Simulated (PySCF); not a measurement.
**CH4O (methanol) at PBE/def2-TZVP**

Aim: the energy change on altering one bond length of CH4O (methanol) at PBE/def2-TZVP, from 2 runs. 

Program for the calculation: PySCF 2.14.0.

1 further run of the same task is left out (set aside as unsound or not needed).

**Measured values to compare with.**

From NIST CCCBDB, for the gas: dipole moment 1.7 D.

The results are compared with them further down.

**1. The molecule**

The species is CH4O (6 atoms), meant as a singlet with charge 0. SMILES: `CO`. The shape is that of a PBE0-D4/def2-TZVP optimisation.

Bond lengths: C1–O2 1.409 Å, C1–H3 1.090 Å, C1–H4 1.097 Å, C1–H5 1.097 Å, O2–H6 0.959 Å. Angles: C1–O2–H6 108.5°, O2–C1–H3 107.0°, O2–C1–H4 112.4°, O2–C1–H5 112.4°, H3–C1–H4 108.1°, H3–C1–H5 108.1°, H4–C1–H5 108.6°.

**2. A single-point energy at PBE/def2-TZVP**

run.py reads:

```python
# CO
from pyscf import gto, dft

molecule = gto.M(
    atom=[
    ('C', (-0.088400, -0.207400, -0.275700)),
    ('O', (-0.165000, 0.316500, 1.030100)),
    ('H', (-0.864700, -0.968400, -0.360900)),
    ('H', (0.878800, -0.683600, -0.479200)),
    ('H', (-0.272700, 0.554400, -1.043400)),
    ('H', (0.512100, 0.988500, 1.129100)),
],
    basis='def2-tzvp',
    verbose=3,
    max_memory=1860,
)

mf = dft.RKS(molecule)
mf.xc = 'pbe'
mf.conv_tol = 1e-10
mf.grids.level = 5
mf.kernel()
if not mf.converged:
    mf = mf.newton().run(mf.mo_coeff, mf.mo_occ)

e_final = mf.e_tot
print('Final energy', e_final)
```

On the command line:

```bash
$ OMP_NUM_THREADS=1 python run.py
```

What it wrote:

```text
converged SCF energy = -115.629198273271
Final energy -115.62919827327093
```

It took 14 s on 1 thread of Intel Xeon at 2.70GHz, shared host; peak memory 0.41 GiB.

**3. The distorted shape at the same level**

start.xyz reads:

```xyz
6

C     -0.291520    -0.408990    -0.305399
O     -0.368120     0.114910     1.000401
H     -1.067820    -1.169990    -0.390599
H      0.675680    -0.885190    -0.508899
H     -0.475820     0.352810    -1.073099
H      0.512100     0.988500     1.129100
```

job.py reads:

```python
from pyscf import gto, dft

mol = gto.M(
    atom='start.xyz',
    charge=0,
    verbose=4,
    max_memory=1860,
    basis='def2-tzvp',
)

myscf = dft.RKS(mol)
myscf.xc = 'pbe'
myscf.grids.level = 5
myscf.conv_tol = 1e-10
myscf.kernel()
if not myscf.converged:
    myscf = myscf.newton().run(myscf.mo_coeff, myscf.mo_occ)

e_tot = myscf.e_tot
print('Final energy', e_tot)
```

On the command line:

```bash
$ OMP_NUM_THREADS=1 python job.py
```

What it wrote:

```text
PySCF version 2.14.0

[INPUT] num. atoms = 6
[INPUT] num. electrons = 18
[INPUT] charge = 0
[INPUT] spin (= nelec alpha-beta = 2S) = 0
[INPUT] symmetry False subgroup None
[INPUT] Mole.unit = angstrom
[INPUT] Symbol           X                Y                Z      unit          X                Y                Z       unit  Magmom
[INPUT]  1 C     -0.291520000000  -0.408990000000  -0.305399000000 AA   -0.550892959833  -0.772879087686  -0.577120468716 Bohr   0.0
[INPUT]  2 O     -0.368120000000   0.114910000000   1.000401000000 AA   -0.695645980975   0.217148428974   1.890483904741 Bohr   0.0
[INPUT]  3 H     -1.067820000000  -1.169990000000  -0.390599000000 AA   -2.017887350333  -2.210960668480  -0.738125134529 Bohr   0.0
[INPUT]  4 H      0.675680000000  -0.885190000000  -0.508899000000 AA    1.276850147846  -1.672766668204  -0.961679735065 Bohr   0.0
[INPUT]  5 H     -0.475820000000   0.352810000000  -1.073099000000 AA   -0.899169484591   0.666714274008  -2.027863214545 Bohr   0.0
[INPUT]  6 H      0.512100000000   0.988500000000   1.129100000000 AA    0.967728748390   1.867994274133   2.133689767246 Bohr   0.0

nuclear repulsion = 39.2323084842385
number of shells = 38
number of NR pGTOs = 124
number of NR cGTOs = 86
basis = def2-tzvp
ecp = {}

******** <class 'pyscf.dft.rks.RKS'> ********
method = RKS
initial guess = minao
damping factor = 0
level_shift factor = 0
DIIS = <class 'pyscf.scf.diis.CDIIS'>
diis_start_cycle = 1
diis_space = 8
diis_damp = 0
SCF conv_tol = 1e-10
SCF conv_tol_grad = None
SCF max_cycles = 50
direct_scf = True
direct_scf_tol = 1e-13
XC library pyscf.dft.libxc version 7.0.0
    S. Lehtola, C. Steigemann, M. J.T. Oliveira, and M. A.L. Marques.,  SoftwareX 7, 1–5 (2018)
XC functionals = pbe
    J. P. Perdew, K. Burke, and M. Ernzerhof.,  Phys. Rev. Lett. 77, 3865 (1996)
    J. P. Perdew, K. Burke, and M. Ernzerhof.,  Phys. Rev. Lett. 78, 1396 (1997)
    J. P. Perdew, K. Burke, and M. Ernzerhof.,  Phys. Rev. Lett. 77, 3865 (1996)
    J. P. Perdew, K. Burke, and M. Ernzerhof.,  Phys. Rev. Lett. 78, 1396 (1997)
radial grids:
    Treutler-Ahlrichs [JCP 102, 346 (1995); DOI:10.1063/1.469408] (M4) radial grids

becke partition: Becke, JCP 88, 2547 (1988); DOI:10.1063/1.454033
pruning grids: <function nwchem_prune>
grids dens level: 5
symmetrized grids: False
atomic radii adjust function: <function treutler_atomic_radii_adjust>
small_rho_cutoff = 0
Set gradient conv threshold to 1e-05
Initial guess from minao.
tot grids = 180120
init E= -115.500288871669
  HOMO = -0.333779969499844  LUMO = -0.0737468093532279  gap/eV = 7.07586
cycle= 1 E= -115.476327200909  delta_E= 0.024  |g|= 0.733  |ddm|= 1.51
  HOMO = -0.0327879587296565  LUMO = 0.019407995771882  gap/eV = 1.42032
cycle= 2 E= -114.876075520359  delta_E=  0.6  |g|= 1.78  |ddm|=  2.1
  HOMO = -0.224623195878561  LUMO = -0.0562437556009883  gap/eV = 4.58184
cycle= 3 E= -115.588316874928  delta_E= -0.712  |g|= 0.123  |ddm|= 1.75
  HOMO = -0.221403834797613  LUMO = -0.0553208319666147  gap/eV = 4.51935
cycle= 4 E= -115.589843993287  delta_E= -0.00153  |g|= 0.092  |ddm|= 0.109
  HOMO = -0.218184337356831  LUMO = -0.0555514027444666  gap/eV = 4.42547
cycle= 5 E= -115.59172706142  delta_E= -0.00188  |g|= 0.015  |ddm|= 0.0565
  HOMO = -0.218739760698696  LUMO = -0.0558211539611442  gap/eV = 4.43324
cycle= 6 E= -115.591777020006  delta_E= -5e-05  |g|= 0.00174  |ddm|= 0.00916
  HOMO = -0.218984871974335  LUMO = -0.0560108816280049  gap/eV = 4.43475
cycle= 7 E= -115.591777646586  delta_E= -6.27e-07  |g|= 0.000295  |ddm|= 0.00145
  HOMO = -0.218971880437437  LUMO = -0.0559715912712555  gap/eV = 4.43546
cycle= 8 E= -115.591777663886  delta_E= -1.73e-08  |g|= 7.33e-05  |ddm|= 0.000287
  HOMO = -0.218977777901934  LUMO = -0.0559833849200828  gap/eV = 4.43530
cycle= 9 E= -115.591777665377  delta_E= -1.49e-09  |g|= 1.22e-05  |ddm|= 7.62e-05
  HOMO = -0.218977168699197  LUMO = -0.0559820316840671  gap/eV = 4.43532
cycle= 10 E= -115.591777665424  delta_E= -4.75e-11  |g|= 1.77e-06  |ddm|= 1.3e-05
  HOMO = -0.218977439348379  LUMO = -0.0559820520000436  gap/eV = 4.43533
Extra cycle  E= -115.591777665425  delta_E= -1.99e-13  |g|= 2.68e-06  |ddm|= 2.94e-06
converged SCF energy = -115.591777665425
Final energy -115.59177766542456
```

Run time: 19 s. Hardware: 1 thread of Intel Xeon at 2.70GHz, shared host; peak memory 0.41 GiB.

**4. Outcome**

At PBE/def2-TZVP:

| quantity | value |
| --- | --- |
| first shape: total energy | -115.62920 Eh |
| first shape: dipole moment | 1.60 D |
| first shape: HOMO energy | -6.15 eV |
| first shape: LUMO energy | 0.22 eV |
| first shape: HOMO–LUMO gap | 6.38 eV |
| distorted shape: total energy | -115.59178 Eh |
| distorted shape: dipole moment | 1.65 D |
| distorted shape: HOMO energy | -5.96 eV |
| distorted shape: LUMO energy | -1.52 eV |
| distorted shape: HOMO–LUMO gap | 4.44 eV |
| energy change with the O2–H6 bond stretched from 0.959 to 1.247 Å | 1.018 eV |

What this shows: With the O2–H6 bond stretched from 0.959 to 1.247 Å the energy rises by 1.02 eV (23 kcal/mol). The first shape isn't relaxed at this level, so the change isn't measured from a minimum. The measured dipole moment is 1.70 D (NIST CCCBDB); the computed value is 0.10 D (6 %) too low. Mulliken charges (distorted shape) run from -0.42 on O2 to +0.27 on H6; they depend strongly on the basis.
